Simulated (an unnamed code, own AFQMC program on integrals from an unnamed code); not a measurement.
# O₂ (singlet): AFQMC on the coupled-cluster ladder at distance O1–O2 = 1.318 Å, 6-31G

Aim: compute O₂ (singlet) with auxiliary-field quantum Monte Carlo on the same integrals as coupled cluster, and set the energies side by side.

Computed with the unnamed code, Gaussian basis, and an in-house AFQMC program on its integrals; all values are calculated. Level: 6-31G, frozen cores.

Plan: Full CI; PBE (unrestricted); r2SCAN (unrestricted); PBE0 (unrestricted); B3LYP (unrestricted); CCSD(T) on RHF; wB97M-V (unrestricted); B2PLYP (unrestricted); Full CI in the symmetry of the determinant; Full CI; CCSDT(Q) on RHF; CCSDTQ on RHF; Phaseless AFQMC, CISD trial on RHF; Phaseless AFQMC, single-determinant trial on RHF; UHF; CCSD(T) on UHF; Full CI; Full CI (triplet); CCSDT(Q) on UHF; CCSDTQ on UHF; Phaseless AFQMC, CISD trial on UHF; Phaseless AFQMC, single-determinant trial on UHF.

10 further runs of the same task are left out: 10 that didn't finish.

## Step 1: What is computed

The geometry derives from a PBE0/def2-TZVP stationary point (not a proven minimum). One bond is set to the value named and the two fragments are kept rigid.

2 atoms, charge 0, spin multiplicity 1.

Atoms are counted from 1 here; the program's logs count them from 0.

Bond lengths: O1–O2 1.318 Å.

## Step 2: Full CI

The input, in.yaml:

```yaml
crystal:
  periodic: [false, false, false]
  atoms:
    - {symbol: O, position_ang: [0.000000, 0.000000, 0.000000]}
    - {symbol: O, position_ang: [0.000000, 0.000000, 1.318000]}
basis:
  gaussian: {orbitals: 6-31G}
correlation: {method: fci, electrons: outside_noble_gas}
```

Run with:

```
$ dft run in.yaml --threads 1 --pin off --events-out ev --progress --plain --max-ram 24576MiB --backend cuda --devices 0, --max-vram 18GiB
```

The program printed, shortened:

```text
Functional definition: HF
  name "HF"
  cite "Fock, Z. Phys. 61, 126 (1930) doi:10.1007/BF01340294"
  parent pbe
[...]
273 factors; integrals over basis functions are off by at most 2.4e-8 eV
[...]
mean field -4066.52712179 eV, -149.4421153349 hartree, gradient 5.7e-6 eV, S^2 0.000000; 2 other end points of the search recorded, 0 dependent functions left out; unrestricted orbitals would lower it
[...]
unrestricted determinant -4068.61215527 eV, -149.5187389018 hartree, S^2 1.0245
2 core orbitals not correlated: weight in the atoms' cores, before any rotation towards them, 1.000 or more for the frozen orbitals, at most 0.000 for the correlated occupied ones
reference -4066.52712179 eV, -149.4421153349 hartree; 6, 6 occupied and 10, 10 virtual orbitals, 273 factors
state -4075.02078987 eV, -149.7542518793 hartree
Total energy: -4075.02078987 eV, -149.7542518793 hartree
```

Wall time 19 s (1 × NVIDIA H100 80GB HBM3 with 1 thread of AMD EPYC 7R13 (Zen 3), shared host); peak host memory 1.5 GiB.

From the report: 8,014,464 determinants, symmetry B1g.

## Step 3: PBE (unrestricted)

Changes to in.yaml since step 2:

```diff
@@ -7,2 +7,4 @@
   gaussian: {orbitals: 6-31G}
-correlation: {method: fci, electrons: outside_noble_gas}
+magnetization: {spin_polarized: true, initial_magnetization: 0}
+hamiltonian: {xc: {name: PBE}}
+output: {orbitals: {seedname: orbitals}}
```

Run with:

```
$ dft run in.yaml --threads 1 --pin off --events-out ev --progress --plain --max-ram 8192MiB --backend cpu
```

The program printed, shortened:

```text
Functional definition: PBE
  name "PBE"
  cite "Perdew, Burke & Ernzerhof, Phys. Rev. Lett. 77, 3865 (1996) doi:10.1103/PhysRevLett.77.3865"
  parent pbe
[...]
155 factors; integrals over basis functions are off by at most 9.8e-5 eV
[...]
mean field -4084.88627464 eV, -150.1168017576 hartree, gradient 3.4e-5 eV, S^2 1.000915; 6 other end points of the search recorded, 0 dependent functions left out
reference -4084.88628185 eV, -150.1168020227 hartree; 8, 8 occupied and 10, 10 virtual orbitals, 155 factors
Total energy: -4084.88628185 eV, -150.1168020227 hartree
```

Run time: 0.85 s. Hardware: 1 thread of AMD EPYC 7R13 (Zen 3), shared host; peak memory 1.5 GiB.

From the report: ⟨S²⟩ of the determinant 1.001 (pure singlet: 0.00). The determinant is far from a pure spin state, so its energy mixes those of several spin states (harmless only where they are near-degenerate, as at dissociation).

## Step 4: r2SCAN (unrestricted)

Changes to in.yaml since step 3:

```diff
@@ -8,3 +8,2 @@
 magnetization: {spin_polarized: true, initial_magnetization: 0}
-hamiltonian: {xc: {name: PBE}}
-output: {orbitals: {seedname: orbitals}}
+hamiltonian: {xc: {name: r2SCAN}}
```

The command is unchanged.

The program printed, shortened:

```text
Functional definition: r2SCAN
  name "r2SCAN"
  cite "Furness, Kaplan, Ning, Perdew & Sun, J. Phys. Chem. Lett. 11, 8208 (2020) doi:10.1021/acs.jpclett.0c02405"
  cite "Furness, Kaplan, Ning, Perdew & Sun, J. Phys. Chem. Lett. 11, 9248 (2020) doi:10.1021/acs.jpclett.0c03077"
  parent r2scan
[...]
155 factors; integrals over basis functions are off by at most 9.8e-5 eV
[...]
mean field -4086.64797555 eV, -150.1815430718 hartree, gradient 2.2e-5 eV, S^2 1.002598; 5 other end points of the search recorded, 0 dependent functions left out
reference -4086.64797751 eV, -150.1815431440 hartree; 8, 8 occupied and 10, 10 virtual orbitals, 155 factors
Total energy: -4086.64797751 eV, -150.1815431440 hartree
```

It took 1.8 s on 1 thread of AMD EPYC 7R13 (Zen 3), shared host; peak memory 1.5 GiB.

From the report: ⟨S²⟩ of the determinant 1.003 (pure singlet: 0.00). The determinant is far from a pure spin state, so its energy mixes those of several spin states (harmless only where they are near-degenerate, as at dissociation).

## Step 5: PBE0 (unrestricted)

Changes to in.yaml since step 4:

```diff
@@ -8,2 +8,3 @@
 magnetization: {spin_polarized: true, initial_magnetization: 0}
-hamiltonian: {xc: {name: r2SCAN}}
+hamiltonian: {xc: {name: PBE0}}
+output: {orbitals: {seedname: orbitals}}
```

Launched as before.

The program printed, shortened:

```text
Functional definition: PBE0
  name "PBE0"
  cite "Adamo & Barone, J. Chem. Phys. 110, 6158 (1999) doi:10.1063/1.478522"
  cite "Perdew, Burke & Ernzerhof, Phys. Rev. Lett. 77, 3865 (1996) doi:10.1103/PhysRevLett.77.3865"
  parent pbe
[...]
155 factors; integrals over basis functions are off by at most 9.8e-5 eV
[...]
mean field -4084.15027034 eV, -150.0897540985 hartree, gradient 4.0e-5 eV, S^2 1.003198; 6 other end points of the search recorded, 0 dependent functions left out
reference -4084.15027568 eV, -150.0897542948 hartree; 8, 8 occupied and 10, 10 virtual orbitals, 155 factors
Total energy: -4084.15027568 eV, -150.0897542948 hartree
```

It took 0.72 s on 1 thread of AMD EPYC 7R13 (Zen 3), shared host; peak memory 1.5 GiB.

From the report: ⟨S²⟩ of the determinant 1.003 (pure singlet: 0.00). The determinant is far from a pure spin state, so its energy mixes those of several spin states (harmless only where they are near-degenerate, as at dissociation).

## Step 6: B3LYP (unrestricted)

Changes to in.yaml since step 5:

```diff
@@ -8,3 +8,2 @@
 magnetization: {spin_polarized: true, initial_magnetization: 0}
-hamiltonian: {xc: {name: PBE0}}
-output: {orbitals: {seedname: orbitals}}
+hamiltonian: {xc: {name: B3LYP}}
```

Launched as before.

The program printed, shortened:

```text
Functional definition: B3LYP
  name "B3LYP"
  cite "Stephens, Devlin, Chabalowski & Frisch, J. Phys. Chem. 98, 11623 (1994) doi:10.1021/j100096a001"
  cite "Becke, Phys. Rev. A 38, 3098 (1988) doi:10.1103/PhysRevA.38.3098"
  cite "Lee, Yang & Parr, Phys. Rev. B 37, 785 (1988) doi:10.1103/PhysRevB.37.785"
  cite "Vosko, Wilk & Nusair, Can. J. Phys. 58, 1200 (1980) doi:10.1139/p80-159"
[...]
155 factors; integrals over basis functions are off by at most 9.8e-5 eV
[...]
mean field -4088.48754520 eV, -150.2491460095 hartree, gradient 2.4e-5 eV, S^2 1.002702; 5 other end points of the search recorded, 0 dependent functions left out
reference -4088.48761972 eV, -150.2491487482 hartree; 8, 8 occupied and 10, 10 virtual orbitals, 155 factors
Total energy: -4088.48761972 eV, -150.2491487482 hartree
```

Wall time 0.82 s (1 thread of AMD EPYC 7R13 (Zen 3), shared host); peak memory 1.5 GiB.

From the report: ⟨S²⟩ of the determinant 1.003 (pure singlet: 0.00). The determinant is far from a pure spin state, so its energy mixes those of several spin states (harmless only where they are near-degenerate, as at dissociation).

## Step 7: CCSD(T) on RHF

Changes to in.yaml since step 6:

```diff
@@ -7,3 +7,3 @@
   gaussian: {orbitals: 6-31G}
-magnetization: {spin_polarized: true, initial_magnetization: 0}
-hamiltonian: {xc: {name: B3LYP}}
+magnetization: {spin_polarized: false}
+correlation: {method: ccsd_t, electrons: outside_noble_gas, hamiltonian_folder: ham}
```

Run with:

```
$ dft run in.yaml --threads 1 --pin off --events-out ev --progress --plain --max-ram 24576MiB --backend cuda --devices 0, --max-vram 18GiB
```

The program printed, shortened:

```text
Functional definition: HF
  name "HF"
  cite "Fock, Z. Phys. 61, 126 (1930) doi:10.1007/BF01340294"
  parent pbe
[...]
155 factors; integrals over basis functions are off by at most 9.8e-5 eV
[...]
mean field -4066.52704272 eV, -149.4421124291 hartree, gradient 5.7e-6 eV, S^2 0.000000; 2 other end points of the search recorded, 0 dependent functions left out; unrestricted orbitals would lower it
[...]
unrestricted determinant -4068.61205599 eV, -149.5187352533 hartree, S^2 1.0244
[...]
second order -8.38899258 eV of doubles, -0.00000000 eV of singles
cycle   1  -7.26641943 eV  change    7.9e-1 eV  update   9.7e-2
[...]
cycle  13  -7.88514900 eV  change    7.9e-6 eV  update   1.5e-6
perturbative correction -0.33702890 eV, -0.0123855838 hartree
WARN: the results are in doubt because among natural orbitals full CI differs from the method by -0.099 eV
Total energy: -4074.74922062 eV, -149.7442718937 hartree
In doubt: among natural orbitals full CI differs from the method by -0.099 eV
```

Wall time 4.6 s (1 × NVIDIA H100 80GB HBM3 with 1 thread of AMD EPYC 7R13 (Zen 3), shared host); peak host memory 1.5 GiB.

From the report: correlation -8.2222 eV; T1 0.016; largest double amplitude 0.24. The program marks this result as in doubt; its last lines say why.

This run also writes the integrals to the folder ham.

## Step 8: wB97M-V (unrestricted)

The input, in.yaml:

```yaml
crystal:
  periodic: [false, false, false]
  atoms:
    - {symbol: O, position_ang: [0.000000, 0.000000, 0.000000]}
    - {symbol: O, position_ang: [0.000000, 0.000000, 1.318000]}
basis:
  gaussian: {orbitals: 6-31G}
magnetization: {spin_polarized: true, initial_magnetization: 0}
hamiltonian: {xc: {name: wB97M-V}}
output: {orbitals: {seedname: orbitals}}
```

Run with:

```
$ dft run in.yaml --threads 1 --pin off --events-out ev --progress --plain --max-ram 8192MiB --backend cpu
```

The program printed, shortened:

```text
Functional definition: wB97M-V
  name "wB97M-V"
  cite "Mardirossian & Head-Gordon, J. Chem. Phys. 144, 214110 (2016) doi:10.1063/1.4952647"
  cite "Becke, J. Chem. Phys. 107, 8554 (1997) doi:10.1063/1.475007"
  cite "Vydrov & Van Voorhis, J. Chem. Phys. 133, 244103 (2010) doi:10.1063/1.3521275"
  # Of w^i u^j: cxij and so on, Table III.
[...]
  gx(w, u) = 1 - cx + cx01*u + cx10*w
[...]
155 factors; integrals over basis functions are off by at most 9.8e-5 eV
78 factors; integrals over basis functions are off by at most 1.8e-6 eV
[...]
mean field -4087.19960818 eV, -150.2018151972 hartree, gradient 5.6e-5 eV, S^2 1.002163; 4 other end points of the search recorded, 0 dependent functions left out
reference -4087.19961722 eV, -150.2018155294 hartree; 8, 8 occupied and 10, 10 virtual orbitals, 155 factors
Total energy: -4087.19961722 eV, -150.2018155294 hartree
```

It took 2.2 s on 1 thread of AMD EPYC 7R13 (Zen 3), shared host; peak memory 1.5 GiB.

From the report: ⟨S²⟩ of the determinant 1.002 (pure singlet: 0.00). The determinant is far from a pure spin state, so its energy mixes those of several spin states (harmless only where they are near-degenerate, as at dissociation).

## Step 9: B2PLYP (unrestricted)

Changes to in.yaml since step 8:

```diff
@@ -8,3 +8,3 @@
 magnetization: {spin_polarized: true, initial_magnetization: 0}
-hamiltonian: {xc: {name: wB97M-V}}
-output: {orbitals: {seedname: orbitals}}
+hamiltonian: {xc: {name: B2PLYP}}
+correlation: {electrons: outside_noble_gas}
```

Launched as before.

The program printed, shortened:

```text
Functional definition: B2PLYP
  name "B2PLYP"
  cite "Grimme, J. Chem. Phys. 124, 034108 (2006) doi:10.1063/1.2148954"
  cite "Becke, Phys. Rev. A 38, 3098 (1988) doi:10.1103/PhysRevA.38.3098"
  cite "Lee, Yang & Parr, Phys. Rev. B 37, 785 (1988) doi:10.1103/PhysRevB.37.785"
[...]
155 factors; integrals over basis functions are off by at most 9.8e-5 eV
[...]
mean field -4081.61919093 eV, -149.9967386459 hartree, gradient 3.9e-6 eV, S^2 1.007603; 8 other end points of the search recorded, 0 dependent functions left out
2 core orbitals not correlated: weight in the atoms' cores, before any rotation towards them, 1.000 or more for the frozen orbitals, at most 0.000 for the correlated occupied ones
reference -4081.61923803 eV, -149.9967403768 hartree; 6, 6 occupied and 10, 10 virtual orbitals, 155 factors
second order -10.00718325 eV of doubles, -0.00000000 eV of singles
Total energy: -4084.32117751 eV, -150.0960348212 hartree
```

It took 0.99 s on 1 thread of AMD EPYC 7R13 (Zen 3), shared host; peak memory 1.5 GiB.

From the report: ⟨S²⟩ of the determinant 1.008 (pure singlet: 0.00). The determinant is far from a pure spin state, so its energy mixes those of several spin states (harmless only where they are near-degenerate, as at dissociation).

## Step 10: Full CI in the symmetry of the determinant

The input, in.yaml:

```yaml
crystal:
  periodic: [false, false, false]
  atoms:
    - {symbol: O, position_ang: [0.000000, 0.000000, 0.000000]}
    - {symbol: O, position_ang: [0.000000, 0.000000, 1.318000]}
basis:
  gaussian: {orbitals: 6-31G, occupation: {up: {"Ag": 3, "B1u": 2, "B2g": 1, "B2u": 1, "B3u": 1}, down: {"Ag": 3, "B1u": 2, "B2g": 1, "B2u": 1, "B3u": 1}}}
correlation: {method: fci, electrons: outside_noble_gas}
```

Run with:

```
$ dft run in.yaml --threads 1 --pin off --events-out ev --progress --plain --max-ram 24576MiB --backend cuda --devices 0, --max-vram 18GiB
```

The program printed, shortened:

```text
Functional definition: HF
  name "HF"
  cite "Fock, Z. Phys. 61, 126 (1930) doi:10.1007/BF01340294"
  parent pbe
[...]
273 factors; integrals over basis functions are off by at most 2.4e-8 eV
[...]
mean field -4066.52712179 eV, -149.4421153349 hartree, gradient 7.3e-7 eV, S^2 0.000000; 0 other end points of the search recorded, 0 dependent functions left out; unrestricted orbitals would lower it
[...]
unrestricted determinant -4068.61215527 eV, -149.5187389018 hartree, S^2 1.0245
2 core orbitals not correlated: weight in the atoms' cores, before any rotation towards them, 1.000 or more for the frozen orbitals, at most 0.000 for the correlated occupied ones
reference -4066.52712179 eV, -149.4421153349 hartree; 6, 6 occupied and 10, 10 virtual orbitals, 273 factors
state -4075.02078985 eV, -149.7542518788 hartree
Total energy: -4075.02078985 eV, -149.7542518788 hartree
```

Wall time 9 s (1 × NVIDIA H100 80GB HBM3 with 1 thread of AMD EPYC 7R13 (Zen 3), shared host); peak host memory 1.5 GiB.

From the report: 8,019,904 determinants, symmetry Ag.

## Step 11: Full CI

The input, in.yaml:

```yaml
hamiltonian:
  integrals:
    folder: ../ham
correlation: {method: fci}
```

Same command.

The program printed:

```text
Functional definition: HF
  name "HF"
  cite "Fock, Z. Phys. 61, 126 (1930) doi:10.1007/BF01340294"
  parent pbe
  exchange = exact_x
  correlation = 0
reference -4066.52704272 eV, -149.4421124291 hartree; 6, 6 occupied and 10, 10 virtual orbitals, 155 factors
state -4075.02061802 eV, -149.7542455641 hartree
Total energy: -4075.02061802 eV, -149.7542455641 hartree
```

Wall time 20 s (1 × NVIDIA H100 80GB HBM3 with 1 thread of AMD EPYC 7R13 (Zen 3), shared host); peak host memory 1.5 GiB.

From the report: 8,014,464 determinants.

## Step 12: CCSDT(Q) on RHF

The input, in.yaml:

```yaml
crystal:
  periodic: [false, false, false]
  atoms:
    - {symbol: O, position_ang: [0.000000, 0.000000, 0.000000]}
    - {symbol: O, position_ang: [0.000000, 0.000000, 1.318000]}
basis:
  gaussian: {orbitals: 6-31G}
magnetization: {spin_polarized: false}
correlation: {method: ccsdt_q, electrons: outside_noble_gas}
```

Same command.

The program printed, shortened:

```text
Functional definition: HF
  name "HF"
  cite "Fock, Z. Phys. 61, 126 (1930) doi:10.1007/BF01340294"
  parent pbe
[...]
273 factors; integrals over basis functions are off by at most 2.4e-8 eV
[...]
mean field -4066.52712179 eV, -149.4421153349 hartree, gradient 5.7e-6 eV, S^2 0.000000; 2 other end points of the search recorded, 0 dependent functions left out; unrestricted orbitals would lower it
unrestricted determinant -4068.61215527 eV, -149.5187389018 hartree, S^2 1.0245
[...]
reference -4066.52712179 eV, -149.4421153349 hartree; 6, 6 occupied and 10, 10 virtual orbitals, 273 factors
second order -8.38910525 eV of doubles, -0.00000000 eV of singles
cycle   1  -7.26649926 eV  change    7.9e-1 eV  update   1.1e-1
[...]
cycle  20  -8.30105530 eV  change    1.2e-6 eV  update   3.5e-7
perturbative correction -0.21745468 eV, -0.0079913120 hartree
WARN: these amplitudes may be one of several solutions (largest doubles amplitude 0.63, level shift 1.28 eV)
Total energy: -4075.04563177 eV, -149.7551648024 hartree
```

It took 6.5 s on 1 × NVIDIA H100 80GB HBM3 with 1 thread of AMD EPYC 7R13 (Zen 3), shared host; peak host memory 1.5 GiB.

From the report: correlation -8.5185 eV; T1 0.015; largest double amplitude 0.63. The report flags that the cluster equations may have other roots.

## Step 13: CCSDTQ on RHF

Changes to in.yaml since step 12:

```diff
@@ -8,2 +8,2 @@
 magnetization: {spin_polarized: false}
-correlation: {method: ccsdt_q, electrons: outside_noble_gas}
+correlation: {method: ccsdtq, electrons: outside_noble_gas}
```

Same command.

The program printed, shortened:

```text
Functional definition: HF
  name "HF"
  cite "Fock, Z. Phys. 61, 126 (1930) doi:10.1007/BF01340294"
  parent pbe
[...]
273 factors; integrals over basis functions are off by at most 2.4e-8 eV
[...]
mean field -4066.52712179 eV, -149.4421153349 hartree, gradient 5.7e-6 eV, S^2 0.000000; 2 other end points of the search recorded, 0 dependent functions left out; unrestricted orbitals would lower it
unrestricted determinant -4068.61215527 eV, -149.5187389018 hartree, S^2 1.0245
[...]
reference -4066.52712179 eV, -149.4421153349 hartree; 6, 6 occupied and 10, 10 virtual orbitals, 273 factors
second order -8.38910525 eV of doubles, -0.00000000 eV of singles
cycle   1  -7.26649724 eV  change    7.9e-1 eV  update   1.1e-1
[...]
cycle  27  -8.47397037 eV  change    1.9e-7 eV  update   1.0e-7
WARN: these amplitudes may be one of several solutions (largest doubles amplitude 0.95, level shift 1.28 eV)
Total energy: -4075.00109217 eV, -149.7535280023 hartree
```

Wall time 9.5 s (1 × NVIDIA H100 80GB HBM3 with 1 thread of AMD EPYC 7R13 (Zen 3), shared host); peak host memory 1.5 GiB.

From the report: correlation -8.4740 eV; T1 0.015; largest double amplitude 0.95. The report flags that the cluster equations may have other roots.

## Step 14: Phaseless AFQMC, CISD trial on RHF

It reads the integrals that the CCSD(T) run on this determinant wrote.

Run with:

```
$ afqmc ham --method phaseless --trial cisd --walkers 4000 --populations 20 --least-time 60 --time-step 0.005 --steps-per-block 50 --equilibration-blocks 28 --max-blocks 4000 --target-error 0.00021 --factor-cut 1e-05 --seed 2606 --release-times 0.24,0.51,0.99,1.62,2.4 --release-step 0.03 --release-every 3 --taylor-order 6
```

The program printed:

```text
orbitals 16  electrons 6 6  factors 88 of 155
reference energy -149.44211243 Eh
CCSD correlation -0.28977368 Eh in 14 cycles, weight of the determinant in the CISD state 0.8646
energy of the start -149.731923 Eh
 block  time / (1/Eh)  mean weight  energy / Eh
     1     0.250  0.9999  -149.728621
     2     0.500  1.0000  -149.732832
     3     0.750  1.0002  -149.739434
     4     1.000  0.9999  -149.741477
     5     1.250  1.0001  -149.743024
     6     1.500  1.0000  -149.742679
     7     1.750  1.0001  -149.744924
     8     2.000  0.9999  -149.743887
     9     2.250  1.0000  -149.749161
    10     2.500  1.0003  -149.747580
    15     3.750  1.0002  -149.747784
    22     5.500  0.9999  -149.747064
    29     7.250  1.0001  -149.746178
    36     9.000  1.0000  -149.746899
    43    10.750  1.0001  -149.743960
    50    12.500  1.0000  -149.748054
    57    14.250  0.9999  -149.745542
    64    16.000  0.9999  -149.748706
    71    17.750  0.9999  -149.746499
    78    19.500  1.0002  -149.747862
    85    21.250  1.0002  -149.744442
    92    23.000  0.9999  -149.748870
    99    24.750  0.9996  -149.745944
   106    26.500  1.0004  -149.744144
   113    28.250  1.0004  -149.747156
   120    30.000  1.0003  -149.748191
   127    31.750  1.0003  -149.749682
   134    33.500  1.0002  -149.749589
   141    35.250  1.0000  -149.749441
   148    37.000  0.9995  -149.746376
   155    38.750  1.0002  -149.749113
   162    40.500  0.9999  -149.750926
   169    42.250  1.0002  -149.745604
   176    44.000  1.0000  -149.748435
   183    45.750  0.9998  -149.750827
   190    47.500  1.0003  -149.747153
   197    49.250  0.9998  -149.746769
   204    51.000  1.0002  -149.750688
   211    52.750  0.9999  -149.746849
   218    54.500  1.0000  -149.748566
   225    56.250  1.0003  -149.748715
   232    58.000  0.9998  -149.748842
   239    59.750  1.0003  -149.745746
   246    61.500  1.0000  -149.750354
   253    63.250  0.9999  -149.752594
   260    65.000  1.0002  -149.748295
   267    66.750  1.0001  -149.747206
   274    68.500  1.0003  -149.749431
   281    70.250  1.0003  -149.744929
   288    72.000  0.9998  -149.748913
   295    73.750  1.0000  -149.750833
   302    75.500  0.9999  -149.749885
error from the spread of 20 populations
released: time / (1/Eh)  energy / Eh  error  mean overlap
  0.24  -149.748819  0.000156  1.0005
  0.51  -149.749489  0.000142  1.0018
  0.99  -149.750118  0.000293  1.0036
  1.62  -149.750382  0.000171  1.0043
  2.40  -149.750210  0.000234  1.0043
energy -149.748067 +/- 0.000204 Eh
```

Energy -4074.8525 ± 0.0056 eV. Caveats: constraint bias not in the error; large difference.

[end of part 1 of 2]
